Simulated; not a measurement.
Question: Cu (fcc (Cu type), Fm-3m) is relaxed with plane-wave PAW PBE+D3(BJ). What lattice parameters of the conventional cell result?

Answer: a = 3.563 Å.

Measured, for comparison: a (Å) 3.595 [static lattice; 0 K; as given in Gábor I. Csonka, John P. Perdew, Adrienn Ruzsinszky et al., Physical Review B (2009), arXiv:0903.4037] against 3.563. The calculation is for a static lattice.

The PBE+D3(BJ) relaxation kept the symmetry of its start. The run is not spin-polarised. The pairwise dispersion correction was not fitted to metals.

Potentials: the later of the program's two PAW sets.
